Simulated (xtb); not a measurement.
xtb input (GFN1-xTB):

```bash
xtb mol.xyz --gfn 1 --sp --chrg 0 --uhf 0
```
mol.xyz:
```
12

C     -0.00210137     1.08174360     0.12090538
C      0.00074144    -1.08083876     0.12875855
C     -1.08060230    -0.00189518    -0.13071652
C      1.08196223     0.00099034    -0.11894741
H      0.00026723     1.95675874    -0.52885732
H     -0.00819803     1.41962592     1.15832029
H      0.00541670    -1.96054058    -0.51463211
H     -0.00447679    -1.41119264     1.16860008
H     -1.96147548    -0.00072250     0.51108544
H     -1.40906020    -0.00610522    -1.17116306
H      1.95579155     0.00450434     0.53240399
H      1.42173502    -0.00232806    -1.15575731
```

Output:

```
-----------------------------------------------------------
     |                   =====================                   |
     |                           x T B                           |
     |                   =====================                   |
     |                         S. Grimme                         |
     |          Mulliken Center for Theoretical Chemistry        |
     |                    University of Bonn                     |
      -----------------------------------------------------------

   xtb is free software: you can redistribute it and/or modify it under
   the terms of the GNU Lesser General Public License as published by
   the Free Software Foundation, either version 3 of the License, or
   (at your option) any later version.

   xtb is distributed in the hope that it will be useful,
   but WITHOUT ANY WARRANTY; without even the implied warranty of
   MERCHANTABILITY or FITNESS FOR A PARTICULAR PURPOSE.  See the
   GNU Lesser General Public License for more details.

   Cite this work as:
   * C. Bannwarth, E. Caldeweyher, S. Ehlert, A. Hansen, P. Pracht,
     J. Seibert, S. Spicher, S. Grimme, WIREs Comput. Mol. Sci., 2020, 11,
     e01493. DOI: 10.1002/wcms.1493

   for GFN2-xTB:
   * C. Bannwarth, S. Ehlert and S. Grimme., J. Chem. Theory Comput., 2019,
     15, 1652-1671. DOI: 10.1021/acs.jctc.8b01176
   for GFN1-xTB:
   * S. Grimme, C. Bannwarth, P. Shushkov, J. Chem. Theory Comput., 2017,
     13, 1989-2009. DOI: 10.1021/acs.jctc.7b00118
   for GFN0-xTB:
   * P. Pracht, E. Caldeweyher, S. Ehlert, S. Grimme, ChemRxiv, 2019, preprint.
     DOI: 10.26434/chemrxiv.8326202.v1
   for GFN-FF:
   * S. Spicher and S. Grimme, Angew. Chem. Int. Ed., 2020, 59, 15665-15673.
     DOI: 10.1002/anie.202004239

   for ALPB and GBSA implicit solvation:
   * S. Ehlert, M. Stahn, S. Spicher, S. Grimme, J. Chem. Theory Comput.,
     2021, 17, 4250-4261. DOI: 10.1021/acs.jctc.1c00471

   for ddCOSMO and CPCM-X implicit solvation:
   * M. Stahn, S. Ehlert, S. Grimme, J. Phys. Chem. A,
     2023, XX, XXXX-XXXX. DOI: 10.1021/acs.jpca.3c04382

   for DFT-D4:
   * E. Caldeweyher, C. Bannwarth and S. Grimme, J. Chem. Phys., 2017,
     147, 034112. DOI: 10.1063/1.4993215
   * E. Caldeweyher, S. Ehlert, A. Hansen, H. Neugebauer, S. Spicher,
     C. Bannwarth and S. Grimme, J. Chem. Phys., 2019, 150, 154122.
     DOI: 10.1063/1.5090222
   * E. Caldeweyher, J.-M. Mewes, S. Ehlert and S. Grimme, Phys. Chem. Chem. Phys.
     2020, 22, 8499-8512. DOI: 10.1039/D0CP00502A

   for sTDA-xTB:
   * S. Grimme and C. Bannwarth, J. Chem. Phys., 2016, 145, 054103.
     DOI: 10.1063/1.4959605

   in the mass-spec context:
   * V. Asgeirsson, C. Bauer and S. Grimme, Chem. Sci., 2017, 8, 4879.
[...]
 molecular gradient             ...        0 min,  0.003 sec ( 51.971%)
 printout                       ...        0 min,  0.000 sec (  1.694%)

         :::::::::::::::::::::::::::::::::::::::::::::::::::::
         ::                     SUMMARY                     ::
         :::::::::::::::::::::::::::::::::::::::::::::::::::::
         :: total energy             -12.759347937485 Eh    ::
         :: gradient norm              0.013968485513 Eh/a0 ::
         :: HOMO-LUMO gap              9.173702600883 eV    ::
         ::.................................................::
         :: SCC energy               -12.931880492226 Eh    ::
         :: -> electrostatic           0.000198816708 Eh    ::
         :: repulsion energy           0.175849624100 Eh    ::
         :: dispersion energy         -0.003317069358 Eh    ::
         :: halogen bond corr.         0.000000000000 Eh    ::
         :: add. restraining           0.000000000000 Eh    ::
         :: total charge               0.000000000000 e     ::
         :::::::::::::::::::::::::::::::::::::::::::::::::::::

           -------------------------------------------------
          |                Property Printout                |
           -------------------------------------------------

    * Orbital Energies and Occupations

         #    Occupation            Energy/Eh            Energy/eV
      -------------------------------------------------------------
         1        2.0000           -0.6668871             -18.1469
         2        2.0000           -0.6213369             -16.9074
         3        2.0000           -0.6213369             -16.9074
         4        2.0000           -0.5872434             -15.9797
         5        2.0000           -0.5648408             -15.3701
         6        2.0000           -0.5541358             -15.0788
         7        2.0000           -0.5081427             -13.8273
         8        2.0000           -0.5081427             -13.8273
         9        2.0000           -0.4979832             -13.5508
        10        2.0000           -0.4605510             -12.5322
        11        2.0000           -0.4551415             -12.3850
        12        2.0000           -0.4551415             -12.3850 (HOMO)
        13                         -0.1180141              -3.2113 (LUMO)
        14                         -0.1180141              -3.2113
        15                         -0.1014522              -2.7607
        16                         -0.0938856              -2.5548
        17                         -0.0855000              -2.3266
        18                         -0.0516059              -1.4043
        19                         -0.0516059              -1.4043
Note: The following floating-point exceptions are signalling: IEEE_DENORMAL
normal termination of xtb
        20                         -0.0332706              -0.9053
        21                          0.0195620               0.5323
        22                          0.0286857               0.7806
        23                          0.0286857               0.7806
       ...                                ...                  ...
        32                          0.4145594              11.2807
      -------------------------------------------------------------
                  HL-Gap            0.3371274 Eh            9.1737 eV
             Fermi-level           -0.2865778 Eh           -7.7982 eV

  Mulliken/CM5 charges         n(s)   n(p)   n(d)
     1C    -0.04766 -0.15560   1.029  3.018  0.000
     2C    -0.04766 -0.15560   1.029  3.018  0.000
     3C    -0.04766 -0.15560   1.029  3.018  0.000
     4C    -0.04766 -0.15560   1.029  3.018  0.000
     5H     0.02266  0.07591   0.977  0.000  0.000
     6H     0.02500  0.07969   0.975  0.000  0.000
     7H     0.02266  0.07591   0.977  0.000  0.000
     8H     0.02500  0.07969   0.975  0.000  0.000
     9H     0.02266  0.07591   0.977  0.000  0.000
    10H     0.02500  0.07969   0.975  0.000  0.000
    11H     0.02266  0.07591   0.977  0.000  0.000
    12H     0.02500  0.07969   0.975  0.000  0.000

Wiberg/Mayer (AO) data.
largest (>0.10) Wiberg bond orders for each atom

 ---------------------------------------------------------------------------
     #   Z sym  total        # sym  WBO       # sym  WBO       # sym  WBO
 ---------------------------------------------------------------------------
     1   6 C    3.996 --     3 C    1.008     4 C    1.008     6 H    0.984
                             5 H    0.983
     2   6 C    3.996 --     4 C    1.008     3 C    1.008     8 H    0.984
                             7 H    0.983
     3   6 C    3.996 --     1 C    1.008     2 C    1.008    10 H    0.984
                             9 H    0.983
     4   6 C    3.996 --     2 C    1.008     1 C    1.008    12 H    0.984
                            11 H    0.983
     5   1 H    1.006 --     1 C    0.983
     6   1 H    1.006 --     1 C    0.984
     7   1 H    1.006 --     2 C    0.983
     8   1 H    1.006 --     2 C    0.984
     9   1 H    1.006 --     3 C    0.983
    10   1 H    1.006 --     3 C    0.984
    11   1 H    1.006 --     4 C    0.983
    12   1 H    1.006 --     4 C    0.984
 ---------------------------------------------------------------------------

Topologies differ in total number of bonds
Writing topology from bond orders to xtbtopo.mol

 dipole moment from electron density (au)
     X       Y       Z
   0.0000   0.0000  -0.0000  total (Debye):    0.000

           -------------------------------------------------
          | TOTAL ENERGY              -12.759347937485 Eh   |
          | GRADIENT NORM               0.013968485513 Eh/α |
          | HOMO-LUMO GAP               9.173702600883 eV   |
           -------------------------------------------------

------------------------------------------------------------------------
------------------------------------------------------------------------
 total:
 SCF:
```
